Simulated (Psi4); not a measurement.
# A workflow on CH4S (methanethiol), part 2 of 2

Psi4 1.11. The steps go on from the part before.

**3. The harmonic vibrations at B3LYP-D4/3-21G (density fitting) (run 2)**

Contents of input.in:

```
memory 1600 mb

molecule {
  0 1
  C
  S 1 1.909133
  H 1 1.089326 2 109.79187
  H 1 1.089538 3 110.15085 2 115.45964
  H 1 1.089328 3 111.51882 4 122.62219
  H 2 1.375563 1 96.19919 3 -61.30107
  symmetry c1
}

set {
  basis                      3-21G
  t                          400.0
  rotational_symmetry_number 1
}

e_tot, wfn = freq('b3lyp-d4', return_wfn=True)
```

Run with:

```
$ psi4 -i input.in -o input.out -n 1
```

input.out, shortened:

```text
[...]
  Running in c1 symmetry.
[...]
  Nuclear repulsion =   54.480889573342061
[...]
  Multiplicity = 1
[...]
  Nalpha       = 13
  Nbeta        = 13
[...]
    Number of basis functions: 30
[...]
   @DF-RKS iter   1:  -436.41934004714159   -3.18174e-01   1.44636e-02 DIIS/ADIIS
[...]
   @DF-RKS iter   9:  -436.52137438468810   -3.63798e-12   3.90255e-09 DIIS
[...]
  @DF-RKS Final Energy:  -436.52137438468810
   => Energetics <=
    Nuclear Repulsion Energy =             54.4870117078909999
    One-Electron Energy =                -709.1759007449079490
    Two-Electron Energy =                 244.3823134259787082
    DFT Exchange-Correlation Energy =     -26.2107392312281462
    Empirical Dispersion Energy =          -0.0040595424216916
    VV10 Nonlocal Energy =                  0.0000000000000000
    Total Energy =                       -436.5213743846880448
[...]
  -Total Gradient:
     Atom            X                  Y                   Z
    ------   -----------------  -----------------  -----------------
       1        0.000349843774    -0.000120426010    -0.000213345060
       2        0.000062685085    -0.000045752581    -0.000014440429
       3       -0.000027550564     0.000014262090     0.000017181972
       4       -0.000025790014     0.000018652839     0.000042501346
       5       -0.000277294855     0.000168032705     0.000279756180
       6       -0.000081731990    -0.000034733350    -0.000102882484
[...]
  ==> Harmonic Vibrational Analysis <==
[...]
  Freq [cm^-1]                 223.3556            638.2754            791.7033
[...]
  IR activ [km/mol]            23.9331              5.4886              2.5130
[...]
  Freq [cm^-1]                 982.1365           1098.7641           1395.7992
[...]
  IR activ [km/mol]             7.9006             22.6608              6.0144
[...]
  Freq [cm^-1]                1543.1522           1544.5637           2456.5783
[...]
  IR activ [km/mol]            10.4026             11.2955             38.0742
[...]
  Freq [cm^-1]                3095.0346           3191.0288           3193.6216
[...]
  IR activ [km/mol]            16.4601              8.3496              3.9710
[...]
  Total E_0, Enthalpy at 0 [K]                                                         -436.47546091 [Eh]
[...]
  Total H, Enthalpy at  400.00 [K]                                                     -436.46868924 [Eh]
[...]
  Total G, Gibbs energy at  400.00 [K]                                                 -436.51004390 [Eh]
[...]
```

On the terminal:

```text
Warning: used thermodynamics relations inappropriate for low-frequency modes: ['223.3556']
```

Run time: 1.7 min. Hardware: 1 thread of Intel Xeon Platinum 8259CL at 2.50GHz (Skylake/Cascade Lake), shared host; peak memory 0.33 GiB.

**4. The energy at CCSD(T)/cc-pVTZ (run 3)**

Contents of calc.in:

```
memory 1600 mb

molecule {
  C     -0.172551    -0.300975    -0.438810
  S      0.577695     0.048466     1.281600
  H     -1.207367     0.038232    -0.465752
  H     -0.129181    -1.383329    -0.555955
  H      0.427083     0.184036    -1.208120
  H      0.429442     1.415170     1.233488
  units angstrom
  symmetry c1
}

set scf_type pk
set freeze_core true

energy('ccsd(t)/cc-pVTZ')
print_variables()
```

Run with:

```
$ psi4 -n 1 calc.in calc.out
```

calc.out, shortened:

```text
[...]
  Running in c1 symmetry.
[...]
  Nuclear repulsion =   54.480889870741500
[...]
  Multiplicity = 1
[...]
  Nalpha       = 13
  Nbeta        = 13
[...]
    Number of basis functions: 120
[...]
   @RHF iter   1:  -437.69926479912351   -5.46242e-01   2.31392e-03 DIIS/ADIIS
[...]
   @RHF iter  11:  -437.75252858943765   -3.69482e-12   3.60393e-09 DIIS
[...]
    Orbital Energies [Eh]
    ---------------------
    Doubly Occupied:
       1A    -91.954878     2A    -11.266643     3A     -8.954748
       4A     -6.635905     5A     -6.634975     6A     -6.634012
       7A     -1.016032     8A     -0.867475     9A     -0.600964
      10A     -0.591053    11A     -0.516873    12A     -0.450990
      13A     -0.358099
[...]
  @RHF Final Energy:  -437.75252858943765
   => Energetics <=
    Nuclear Repulsion Energy =             54.4808898707414997
    One-Electron Energy =                -711.5015446494926437
    Two-Electron Energy =                 219.2681261893135343
    Total Energy =                       -437.7525285894375884
[...]
 Multipole Moments:
 ------------------------------------------------------------------------------------
     Multipole            Electronic (a.u.)      Nuclear  (a.u.)        Total (a.u.)
 ------------------------------------------------------------------------------------
 L = 1.  Multiply by 2.5417464519 to convert [e a0] to [Debye]
 Dipole X            :          1.3975066           -1.6867989           -0.2892924
 Dipole Y            :         -0.1987775            0.3815739            0.1827964
 Dipole Z            :          3.0316707           -3.6303886           -0.5987179
 Magnitude           :                                                    0.6896142
[...]
      * MP2 total energy                      = -438.116318987764885
[...]
      * CCSD total energy                     = -438.150366908051353
[...]
      * CCSD(T) total energy                  = -438.166307726165769
[...]
```

Wall time 77 s (1 thread of Intel Xeon Platinum 8259CL at 2.50GHz (Skylake/Cascade Lake), shared host); peak memory 1.5 GiB.

**5. Summary of results**

The summary covers parts 1 to 2.

```
                                                                     quantity             value
                               run 1, B3LYP-D4/3-21G: total energy at the end     -436.52138 Eh
                                         run 1, B3LYP-D4/3-21G: dipole moment            1.98 D
                                           run 1, B3LYP-D4/3-21G: HOMO energy          -6.52 eV
                                           run 1, B3LYP-D4/3-21G: LUMO energy           0.82 eV
                                         run 1, B3LYP-D4/3-21G: HOMO–LUMO gap           7.34 eV
                                     run 1, B3LYP-D4/3-21G: dispersion energy     -10.66 kJ/mol
                            run 2, B3LYP-D4/3-21G: lowest harmonic wavenumber          223 cm⁻¹
                           run 2, B3LYP-D4/3-21G: highest harmonic wavenumber         3194 cm⁻¹
                                     run 2, B3LYP-D4/3-21G: zero-point energy      120.5 kJ/mol
run 2, B3LYP-D4/3-21G: ideal-gas entropy at 400 K (symmetry number 1 as used)  64.9 cal/(mol K)
                                         run 3, CCSD(T)/cc-pVTZ: total energy     -438.16631 Eh
                  run 3, CCSD(T)/cc-pVTZ: HOMO energy (Hartree–Fock orbitals)          -9.74 eV
                  run 3, CCSD(T)/cc-pVTZ: LUMO energy (Hartree–Fock orbitals)           3.30 eV
                run 3, CCSD(T)/cc-pVTZ: HOMO–LUMO gap (Hartree–Fock orbitals)          13.04 eV
          run 3, CCSD(T)/cc-pVTZ: correlation energy (6 core orbitals frozen)        -413.8 mEh
                                       run 3, CCSD(T)/cc-pVTZ: (T) correction        -15.94 mEh
                                        run 3, CCSD(T)/cc-pVTZ: T1 diagnostic             0.009
```

The optimisation (run 1, B3LYP-D4/3-21G) took 6 steps and changed the energy by -0.094 eV. All 12 modes (run 2, B3LYP-D4/3-21G) are real, so the shape is a minimum at this level. At B3LYP-D4/3-21G: The measured dipole moment is 1.52 D (NIST CCCBDB); the computed value is 0.46 D (30 %) too high. The triples (run 3, CCSD(T)/cc-pVTZ) make up 3.9 % of the correlation energy.
